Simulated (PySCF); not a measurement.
# CHF3S: NMR shifts at several levels of theory

How much do the NMR shifts of CHF3S (`FC(F)(F)S`) depend on the level of theory, and what does each level cost?

Computed with PySCF 2.14.0, with density-fitted response routines of our own, on a single molecule in the gas phase. Atoms count from 0, in the outputs and in this text.

**Experimental background.**

From Wikipedia, Fluorine-19 nuclear magnetic resonance spectroscopy: ¹⁹F shift of F0, F2, F3 against CFCl3 (phase not stated) -32 ppm.

The results are compared with them further down.

### Step 1. Starting geometry

6 atoms, charge 0, multiplicity 1; geometry from: MMFF94s.

Bonds of the start (Å): F0–C1 1.35, C1–F2 1.35, C1–F3 1.35, C1–S4 1.78, S4–H5 1.34.

### Step 2. Relaxing the molecule at PBE0-D3(BJ)/def2-SVP

Job settings and geometry (Å):

```
{"job": {"xc": "PBE0", "basis": "def2-SVP", "d3": "d3bj", "grid": 1, "kind": "geom"}, "charge": 0, "multiplicity": 1}
F     -0.809139     0.369214     1.135416
C     -0.415012     0.007018    -0.106926
F     -0.288365     1.139886    -0.835284
F     -1.409099    -0.725483    -0.656076
S      1.120028    -0.894677    -0.053900
H      1.801588     0.104041     0.516771
```

Started as:

```bash
$ OMP_NUM_THREADS=1 python probes_run.py task.json out
```

The driver reads the jobs from task.json and runs them one after another.

Log:

```text
step   0  E = -735.57866204  max force = 0.023042
step   1  E = -735.58058031  max force = 0.005735
step   2  E = -735.58088902  max force = 0.003546
step   3  E = -735.58100279  max force = 0.001450
step   4  E = -735.58105800  max force = 0.000656
step   5  E = -735.58112315  max force = 0.001761
step   6  E = -735.58114195  max force = 0.001291
step   7  E = -735.58114768  max force = 0.000295
optimisation converged
```

It took 15 s on 1 thread of Intel Xeon 6975P-C, shared host; peak memory 0.33 GiB.

Step by step:

| step | energy from step 0 (eV) | largest force component (eV/Å) |
| --- | --- | --- |
| 0 | 0.0000 | 1.1849 |
| 1 | -0.0522 | 0.2949 |
| 2 | -0.0606 | 0.1823 |
| 3 | -0.0637 | 0.0746 |
| 4 | -0.0652 | 0.0337 |
| 5 | -0.0670 | 0.0906 |
| 6 | -0.0675 | 0.0664 |
| 7 | -0.0676 | 0.0152 |

Distances of close pairs at the start and the end, largest changes first:

| bond | before (Å) | after (Å) | change (Å) |
| --- | --- | --- | --- |
| C1–S4 | 1.781 | 1.811 | +0.030 |
| C1–F3 | 1.351 | 1.326 | -0.025 |
| C1–F2 | 1.353 | 1.329 | -0.024 |
| F0–C1 | 1.353 | 1.330 | -0.023 |
| S4–H5 | 1.337 | 1.350 | +0.013 |

The final coordinates are the input of the step that follows.

| at the end point | value |
| --- | --- |
| point group (found at 0.08 Å tolerance) | Cs |
| rotational constants (GHz, main isotopes) | 5.647, 3.276, 3.221 |
| dipole moment (D) | 1.43 |

### Step 3. Shielding tensors: HF/pcSseg-2

Job settings and geometry (Å):

```
{"job": {"kind": "nmr", "xc": "HF", "basis": "pcSseg-2", "pop": false}, "charge": 0, "multiplicity": 1}
F     -1.145712     0.201981     0.852479
C     -0.370348     0.073873    -0.220161
F     -0.052332     1.300594    -0.620425
F     -1.074047    -0.511804    -1.180036
S      1.090957    -0.945985     0.103025
H      1.551482    -0.118661     1.065118
```

With the program's defaults for keys left out, this is: GIAO HF/pcSseg-2 NMR shielding, non-relativistic, gas phase.

Log:

```text
final grid: 63144 points
cycle   1  E = -734.2531666054  dE =  9.224e-01  |g| = 9.850e-01  |ddm| = 1.681e+00
cycle   2  E = -734.3789903542  dE = -1.258e-01  |g| = 6.628e-01  |ddm| = 6.792e-01
cycle   3  E = -734.4475052478  dE = -6.851e-02  |g| = 6.212e-02  |ddm| = 2.639e-01
cycle   4  E = -734.4491190586  dE = -1.614e-03  |g| = 2.137e-02  |ddm| = 6.658e-02
cycle   5  E = -734.4493069629  dE = -1.879e-04  |g| = 5.386e-03  |ddm| = 2.345e-02
cycle   6  E = -734.4493225348  dE = -1.557e-05  |g| = 1.493e-03  |ddm| = 7.465e-03
cycle   7  E = -734.4493236133  dE = -1.078e-06  |g| = 4.101e-04  |ddm| = 1.950e-03
cycle   8  E = -734.4493237140  dE = -1.007e-07  |g| = 1.104e-04  |ddm| = 7.350e-04
cycle   9  E = -734.4493237211  dE = -7.134e-09  |g| = 5.077e-05  |ddm| = 1.798e-04
cycle  10  E = -734.4493237223  dE = -1.149e-09  |g| = 1.497e-05  |ddm| = 6.899e-05
cycle  11  E = -734.4493237224  dE = -1.230e-10  |g| = 3.088e-06  |ddm| = 2.486e-05
converged SCF energy = -734.4493237224

GIAO shielding tensors (ppm)
atom      isotropic    diamagn.    paramagn.     s11        s22        s33       span
  0 F      259.712     468.654    -208.941    185.681    234.137    359.318    173.637
  1 C       68.647     235.970    -167.323     52.001     71.409     82.530     30.530
  2 F      259.871     468.649    -208.778    186.041    234.573    358.999    172.957
  3 F      277.571     466.826    -189.254    197.145    270.514    365.055    167.910
  4 S      476.224    1053.302    -577.078    156.236    466.537    805.899    649.663
  5 H       28.057      30.080      -2.023     22.442     25.965     35.765     13.323
```

It took 6.2 s on 1 thread of Intel Xeon 6975P-C, shared host; peak memory 0.73 GiB.

Shifts follow as δ = σ(reference) − σ, with reference shieldings (ppm) from runs at the same level and on the same kind of geometry: ¹H TMS 31.68, ¹³C TMS 191.5, ¹⁹F CFCl3 245.3, ³³S CS2 522. The references are single molecules in the gas phase, so shifts against H2O, NH3, PH3, H3PO4 or CFCl3 are not on the usual liquid scales and can be off by tens of ppm. Atoms listed in one row are averaged.

| atoms | environment | σ (ppm) | δ (ppm) | measured |
| --- | --- | --- | --- | --- |
| C1 | CF3 carbon | 68.6 | 122.8 | – |
| H5 | hydrogen on a thiol sulfur | 28.06 | 3.62 | – |
| F0, F2, F3 | fluorine of an SCF3 group | 265.7 | -20.4 | -32.0 |
| S4 | thiol sulfur | 476 | 46 | – |

Sources of the measured values: Wikipedia, Fluorine-19 nuclear magnetic resonance spectroscopy, against CFCl3.

### Step 4. NMR shieldings: LDA/pcSseg-2

The job, as its differences from that of step 3:

```diff
@@ -1,2 +1,2 @@
-{"job": {"kind": "nmr", "xc": "HF", "basis": "pcSseg-2", "pop": false}, "charge": 0, "multiplicity": 1}
+{"job": {"kind": "nmr", "xc": "LDA", "basis": "pcSseg-2", "pop": false}, "charge": 0, "multiplicity": 1}
 F     -1.145712     0.201981     0.852479
```

Level: GIAO LDA/pcSseg-2 NMR shielding, non-relativistic, gas phase.

Log:

```text
coarse grid: 6592 points
cycle   1  E = -732.9120293533  dE =  7.664e-01  |g| = 8.471e-01  |ddm| = 1.786e+00
cycle   2  E = -732.5619014577  dE =  3.501e-01  |g| = 1.753e+00  |ddm| = 1.017e+00
cycle   3  E = -733.0232550164  dE = -4.614e-01  |g| = 7.788e-02  |ddm| = 6.942e-01
cycle   4  E = -733.0241023131  dE = -8.473e-04  |g| = 5.576e-02  |ddm| = 1.170e-01
cycle   5  E = -733.0248243960  dE = -7.221e-04  |g| = 8.748e-03  |ddm| = 4.760e-02
cycle   6  E = -733.0248327037  dE = -8.308e-06  |g| = 5.316e-03  |ddm| = 7.594e-03
cycle   7  E = -733.0248373953  dE = -4.692e-06  |g| = 1.148e-03  |ddm| = 3.489e-03
final grid: 63144 points
cycle   8  E = -733.0155496910  dE = -5.551e-05  |g| = 4.335e-03  |ddm| = 1.873e-02
cycle   9  E = -733.0155433288  dE =  6.362e-06  |g| = 7.662e-03  |ddm| = 5.479e-03
cycle  10  E = -733.0155521963  dE = -8.868e-06  |g| = 7.935e-04  |ddm| = 3.778e-03
cycle  11  E = -733.0155522722  dE = -7.590e-08  |g| = 3.320e-04  |ddm| = 4.259e-04
cycle  12  E = -733.0155522889  dE = -1.664e-08  |g| = 7.307e-05  |ddm| = 1.922e-04
cycle  13  E = -733.0155522900  dE = -1.092e-09  |g| = 1.114e-05  |ddm| = 5.520e-05
cycle  14  E = -733.0155522900  dE = -2.160e-11  |g| = 6.954e-06  |ddm| = 1.379e-05
converged SCF energy = -733.0155522900

GIAO shielding tensors (ppm)
atom      isotropic    diamagn.    paramagn.     s11        s22        s33       span
  0 F      180.988     469.837    -288.848    108.587    149.200    285.178    176.591
  1 C       27.262     240.066    -212.804      8.722     35.125     37.938     29.216
  2 F      181.176     469.831    -288.655    108.970    149.770    284.788    175.818
  3 F      206.282     467.608    -261.326    131.864    191.764    295.218    163.354
  4 S      427.015    1055.179    -628.164    126.780    386.303    767.962    641.182
  5 H       27.172      29.334      -2.162     21.923     25.442     34.150     12.227
```

It took 14 s on 1 thread of Intel Xeon 6975P-C, shared host; peak memory 0.63 GiB.

Key values: δ C1 153.0, F0 -51.2, S4 57, H5 3.60 ppm (means over like atoms).

### Step 5. Nuclear shieldings: PBE/pcSseg-2

The job, as its differences from that of step 4:

```diff
@@ -1,2 +1,2 @@
-{"job": {"kind": "nmr", "xc": "LDA", "basis": "pcSseg-2", "pop": false}, "charge": 0, "multiplicity": 1}
+{"job": {"kind": "nmr", "xc": "PBE", "basis": "pcSseg-2", "pop": false}, "charge": 0, "multiplicity": 1}
 F     -1.145712     0.201981     0.852479
```

With the program's defaults for keys left out, this is: GIAO PBE/pcSseg-2 NMR shielding, non-relativistic, gas phase.

Log:

```text
coarse grid: 6592 points
cycle   1  E = -735.9842865495  dE =  7.816e-01  |g| = 8.831e-01  |ddm| = 1.748e+00
cycle   2  E = -735.6208320687  dE =  3.635e-01  |g| = 1.795e+00  |ddm| = 1.025e+00
cycle   3  E = -736.1031497111  dE = -4.823e-01  |g| = 7.740e-02  |ddm| = 7.082e-01
cycle   4  E = -736.1039886355  dE = -8.389e-04  |g| = 5.418e-02  |ddm| = 1.157e-01
cycle   5  E = -736.1046824327  dE = -6.938e-04  |g| = 9.228e-03  |ddm| = 4.810e-02
cycle   6  E = -736.1046953232  dE = -1.289e-05  |g| = 4.681e-03  |ddm| = 9.097e-03
cycle   7  E = -736.1046993438  dE = -4.021e-06  |g| = 1.114e-03  |ddm| = 3.674e-03
final grid: 63144 points
cycle   8  E = -736.1069645574  dE = -1.001e-04  |g| = 9.480e-03  |ddm| = 2.857e-02
cycle   9  E = -736.1069311833  dE =  3.337e-05  |g| = 1.697e-02  |ddm| = 1.293e-02
cycle  10  E = -736.1069795684  dE = -4.839e-05  |g| = 1.506e-03  |ddm| = 8.176e-03
cycle  11  E = -736.1069799804  dE = -4.119e-07  |g| = 2.877e-04  |ddm| = 1.324e-03
cycle  12  E = -736.1069799968  dE = -1.641e-08  |g| = 1.001e-04  |ddm| = 2.957e-04
cycle  13  E = -736.1069799991  dE = -2.346e-09  |g| = 3.124e-05  |ddm| = 9.589e-05
cycle  14  E = -736.1069799993  dE = -1.419e-10  |g| = 1.395e-05  |ddm| = 2.143e-05
converged SCF energy = -736.1069799993

GIAO shielding tensors (ppm)
atom      isotropic    diamagn.    paramagn.     s11        s22        s33       span
  0 F      186.491     470.382    -283.891    114.701    151.098    293.672    178.971
  1 C       30.528     239.414    -208.887     13.033     38.620     39.930     26.897
  2 F      186.684     470.377    -283.693    115.096    151.672    293.284    178.188
  3 F      211.321     468.142    -256.821    136.621    193.993    303.348    166.727
  4 S      441.425    1055.199    -613.774    154.714    403.641    765.920    611.205
  5 H       27.840      30.067      -2.227     22.533     26.220     34.768     12.235
```

It took 14 s on 1 thread of Intel Xeon 6975P-C, shared host; peak memory 0.6 GiB.

Key values: δ C1 148.9, F0 -51.9, S4 56, H5 3.34 ppm (means over like atoms).

### Step 6. NMR shieldings: BLYP/pcSseg-2

The job, as its differences from that of step 5:

```diff
@@ -1,2 +1,2 @@
-{"job": {"kind": "nmr", "xc": "PBE", "basis": "pcSseg-2", "pop": false}, "charge": 0, "multiplicity": 1}
+{"job": {"kind": "nmr", "xc": "BLYP", "basis": "pcSseg-2", "pop": false}, "charge": 0, "multiplicity": 1}
 F     -1.145712     0.201981     0.852479
```

With the program's defaults for keys left out, this is: GIAO BLYP/pcSseg-2 NMR shielding, non-relativistic, gas phase.

Log:

```text
coarse grid: 6592 points
cycle   1  E = -736.4338231277  dE =  7.881e-01  |g| = 9.516e-01  |ddm| = 1.732e+00
cycle   2  E = -736.0011263252  dE =  4.327e-01  |g| = 1.961e+00  |ddm| = 1.107e+00
cycle   3  E = -736.5693741393  dE = -5.682e-01  |g| = 8.265e-02  |ddm| = 7.682e-01
cycle   4  E = -736.5702803307  dE = -9.062e-04  |g| = 5.929e-02  |ddm| = 1.260e-01
cycle   5  E = -736.5711046812  dE = -8.244e-04  |g| = 9.459e-03  |ddm| = 5.283e-02
cycle   6  E = -736.5711176983  dE = -1.302e-05  |g| = 4.993e-03  |ddm| = 9.364e-03
cycle   7  E = -736.5711222159  dE = -4.518e-06  |g| = 1.175e-03  |ddm| = 3.799e-03
final grid: 63144 points
cycle   8  E = -736.5669782659  dE = -7.248e-05  |g| = 7.820e-03  |ddm| = 2.231e-02
cycle   9  E = -736.5669564818  dE =  2.178e-05  |g| = 1.468e-02  |ddm| = 8.141e-03
cycle  10  E = -736.5669866237  dE = -3.014e-05  |g| = 7.629e-04  |ddm| = 5.425e-03
cycle  11  E = -736.5669867085  dE = -8.482e-08  |g| = 3.153e-04  |ddm| = 6.022e-04
cycle  12  E = -736.5669867240  dE = -1.550e-08  |g| = 1.091e-04  |ddm| = 2.150e-04
cycle  13  E = -736.5669867262  dE = -2.139e-09  |g| = 1.959e-05  |ddm| = 7.473e-05
cycle  14  E = -736.5669867262  dE = -4.445e-11  |g| = 1.238e-05  |ddm| = 1.915e-05
converged SCF energy = -736.5669867262

GIAO shielding tensors (ppm)
atom      isotropic    diamagn.    paramagn.     s11        s22        s33       span
  0 F      186.891     471.178    -284.288    113.724    150.749    296.200    182.476
  1 C       24.587     237.949    -213.362      5.815     32.686     35.261     29.445
  2 F      187.083     471.172    -284.089    114.124    151.315    295.810    181.686
  3 F      212.189     468.958    -256.769    135.892    194.686    305.990    170.098
  4 S      407.084    1055.191    -648.107    102.822    372.667    745.764    642.942
  5 H       28.061      30.247      -2.186     22.865     26.525     34.792     11.927
```

Wall time 16 s (1 thread of Intel Xeon 6975P-C, shared host); peak memory 0.6 GiB.

In short: δ C1 150.4, F0 -52.3, S4 81, H5 3.32 ppm (means over like atoms).

### Step 7. NMR shieldings: BP86/pcSseg-2

The job, as its differences from that of step 6:

```diff
@@ -1,2 +1,2 @@
-{"job": {"kind": "nmr", "xc": "BLYP", "basis": "pcSseg-2", "pop": false}, "charge": 0, "multiplicity": 1}
+{"job": {"kind": "nmr", "xc": "BP86", "basis": "pcSseg-2", "pop": false}, "charge": 0, "multiplicity": 1}
 F     -1.145712     0.201981     0.852479
```

Level: GIAO BP86/pcSseg-2 NMR shielding, non-relativistic, gas phase.

Log:

```text
coarse grid: 6592 points
cycle   1  E = -736.5142970329  dE =  7.858e-01  |g| = 9.042e-01  |ddm| = 1.749e+00
cycle   2  E = -736.1371005599  dE =  3.772e-01  |g| = 1.833e+00  |ddm| = 1.053e+00
cycle   3  E = -736.6386873567  dE = -5.016e-01  |g| = 7.990e-02  |ddm| = 7.260e-01
cycle   4  E = -736.6396001276  dE = -9.128e-04  |g| = 5.471e-02  |ddm| = 1.160e-01
cycle   5  E = -736.6403012001  dE = -7.011e-04  |g| = 9.459e-03  |ddm| = 4.791e-02
cycle   6  E = -736.6403154380  dE = -1.424e-05  |g| = 4.521e-03  |ddm| = 9.150e-03
cycle   7  E = -736.6403193607  dE = -3.923e-06  |g| = 1.143e-03  |ddm| = 3.506e-03
final grid: 63144 points
cycle   8  E = -736.6397164621  dE = -8.457e-05  |g| = 2.800e-03  |ddm| = 2.516e-02
cycle   9  E = -736.6397143546  dE =  2.107e-06  |g| = 4.412e-03  |ddm| = 3.934e-03
cycle  10  E = -736.6397176212  dE = -3.267e-06  |g| = 7.762e-04  |ddm| = 2.437e-03
cycle  11  E = -736.6397177020  dE = -8.084e-08  |g| = 2.456e-04  |ddm| = 4.757e-04
cycle  12  E = -736.6397177123  dE = -1.027e-08  |g| = 8.871e-05  |ddm| = 2.147e-04
cycle  13  E = -736.6397177139  dE = -1.593e-09  |g| = 1.108e-05  |ddm| = 6.823e-05
cycle  14  E = -736.6397177139  dE = -2.069e-11  |g| = 3.876e-06  |ddm| = 9.255e-06
converged SCF energy = -736.6397177139

GIAO shielding tensors (ppm)
atom      isotropic    diamagn.    paramagn.     s11        s22        s33       span
  0 F      188.002     469.812    -281.810    116.456    152.913    294.635    178.179
  1 C       30.504     239.938    -209.434     12.888     38.463     40.161     27.273
  2 F      188.193     469.805    -281.613    116.847    153.482    294.249    177.402
  3 F      212.739     467.627    -254.888    138.424    195.532    304.262    165.837
  4 S      433.439    1055.307    -621.868    143.261    397.476    759.579    616.318
  5 H       27.900      29.997      -2.097     22.607     26.309     34.784     12.178
```

Wall time 15 s (1 thread of Intel Xeon 6975P-C, shared host); peak memory 0.6 GiB.

This run: δ C1 148.7, F0 -52.4, S4 61, H5 3.33 ppm (means over like atoms).

### Step 8. Nuclear shieldings: OPBE/pcSseg-2

The job, as its differences from that of step 7:

```diff
@@ -1,2 +1,2 @@
-{"job": {"kind": "nmr", "xc": "BP86", "basis": "pcSseg-2", "pop": false}, "charge": 0, "multiplicity": 1}
+{"job": {"kind": "nmr", "xc": "OPBE", "basis": "pcSseg-2", "pop": false}, "charge": 0, "multiplicity": 1}
 F     -1.145712     0.201981     0.852479
```

Method: GIAO OPBE/pcSseg-2 NMR shielding, non-relativistic, gas phase.

Log:

```text
coarse grid: 6592 points
cycle   1  E = -736.2638753205  dE =  7.808e-01  |g| = 8.962e-01  |ddm| = 1.772e+00
cycle   2  E = -735.9337279913  dE =  3.301e-01  |g| = 1.731e+00  |ddm| = 9.864e-01
cycle   3  E = -736.3869451300  dE = -4.532e-01  |g| = 8.521e-02  |ddm| = 6.757e-01
cycle   4  E = -736.3881740445  dE = -1.229e-03  |g| = 5.131e-02  |ddm| = 1.196e-01
cycle   5  E = -736.3887882739  dE = -6.142e-04  |g| = 1.083e-02  |ddm| = 4.764e-02
cycle   6  E = -736.3888137389  dE = -2.546e-05  |g| = 3.880e-03  |ddm| = 1.126e-02
cycle   7  E = -736.3888164491  dE = -2.710e-06  |g| = 1.162e-03  |ddm| = 3.422e-03
final grid: 63144 points
cycle   8  E = -736.3965277192  dE = -2.177e-04  |g| = 2.261e-02  |ddm| = 5.215e-02
cycle   9  E = -736.3963919409  dE =  1.358e-04  |g| = 3.490e-02  |ddm| = 3.422e-02
cycle  10  E = -736.3966135780  dE = -2.216e-04  |g| = 2.049e-03  |ddm| = 2.226e-02
cycle  11  E = -736.3966143550  dE = -7.770e-07  |g| = 6.621e-04  |ddm| = 1.617e-03
cycle  12  E = -736.3966144253  dE = -7.034e-08  |g| = 2.410e-04  |ddm| = 4.680e-04
cycle  13  E = -736.3966144347  dE = -9.347e-09  |g| = 5.010e-05  |ddm| = 1.410e-04
cycle  14  E = -736.3966144351  dE = -4.105e-10  |g| = 1.586e-05  |ddm| = 4.284e-05
converged SCF energy = -736.3966144351

GIAO shielding tensors (ppm)
atom      isotropic    diamagn.    paramagn.     s11        s22        s33       span
  0 F      197.456     470.781    -273.324    128.586    162.917    300.866    172.280
  1 C       41.851     240.576    -198.725     26.024     49.511     50.019     23.995
  2 F      197.648     470.780    -273.132    128.973    163.485    300.486    171.513
  3 F      220.040     468.527    -248.487    148.025    202.665    309.430    161.405
  4 S      486.066    1055.894    -569.828    224.852    448.339    785.006    560.154
  5 H       27.934      30.342      -2.407     22.438     26.252     35.113     12.675
```

Wall time 15 s (1 thread of Intel Xeon 6975P-C, shared host); peak memory 0.62 GiB.

Key values: δ C1 142.6, F0 -49.9, S4 31, H5 3.26 ppm (means over like atoms).

### Step 9. NMR shieldings: KT2/pcSseg-2

The job, as its differences from that of step 8:

```diff
@@ -1,2 +1,2 @@
-{"job": {"kind": "nmr", "xc": "OPBE", "basis": "pcSseg-2", "pop": false}, "charge": 0, "multiplicity": 1}
+{"job": {"kind": "nmr", "xc": "KT2", "basis": "pcSseg-2", "pop": false}, "charge": 0, "multiplicity": 1}
 F     -1.145712     0.201981     0.852479
```

With the program's defaults for keys left out, this is: GIAO KT2/pcSseg-2 NMR shielding, non-relativistic, gas phase.

Log:

```text
coarse grid: 6592 points
cycle   1  E = -744.0134154537  dE =  8.423e-01  |g| = 1.092e+00  |ddm| = 1.717e+00
cycle   2  E = -743.5383268450  dE =  4.751e-01  |g| = 2.087e+00  |ddm| = 1.236e+00
cycle   3  E = -744.1891883163  dE = -6.509e-01  |g| = 1.112e-01  |ddm| = 8.577e-01
cycle   4  E = -744.1912458401  dE = -2.058e-03  |g| = 5.771e-02  |ddm| = 1.421e-01
cycle   5  E = -744.1920153113  dE = -7.695e-04  |g| = 1.295e-02  |ddm| = 5.590e-02
cycle   6  E = -744.1920541473  dE = -3.884e-05  |g| = 3.332e-03  |ddm| = 1.262e-02
cycle   7  E = -744.1920560925  dE = -1.945e-06  |g| = 1.399e-03  |ddm| = 3.308e-03
final grid: 63144 points
cycle   8  E = -744.2052208041  dE = -3.107e-04  |g| = 3.265e-02  |ddm| = 7.345e-02
cycle   9  E = -744.2048982165  dE =  3.226e-04  |g| = 5.576e-02  |ddm| = 3.332e-02
cycle  10  E = -744.2053635493  dE = -4.653e-04  |g| = 3.637e-03  |ddm| = 2.271e-02
cycle  11  E = -744.2053656962  dE = -2.147e-06  |g| = 1.079e-03  |ddm| = 3.199e-03
cycle  12  E = -744.2053659539  dE = -2.577e-07  |g| = 3.030e-04  |ddm| = 1.039e-03
cycle  13  E = -744.2053659708  dE = -1.692e-08  |g| = 1.074e-04  |ddm| = 2.875e-04
cycle  14  E = -744.2053659733  dE = -2.497e-09  |g| = 3.214e-05  |ddm| = 9.608e-05
cycle  15  E = -744.2053659735  dE = -2.203e-10  |g| = 7.171e-06  |ddm| = 2.479e-05
converged SCF energy = -744.2053659735

GIAO shielding tensors (ppm)
atom      isotropic    diamagn.    paramagn.     s11        s22        s33       span
  0 F      186.053     470.145    -284.092    113.466    145.366    299.327    185.861
  1 C       39.096     241.242    -202.146     22.048     46.448     48.793     26.744
  2 F      186.244     470.134    -283.890    113.857    145.930    298.944    185.087
  3 F      211.357     467.844    -256.487    135.595    189.134    309.343    173.748
  4 S      472.581    1057.128    -584.547    199.047    438.517    780.179    581.132
  5 H       27.827      29.966      -2.139     22.503     26.140     34.839     12.336
```

It took 16 s on 1 thread of Intel Xeon 6975P-C, shared host; peak memory 0.62 GiB.

Key values: δ C1 143.2, F0 -58.2, S4 53, H5 3.35 ppm (means over like atoms).

[end of part 1 of 2]
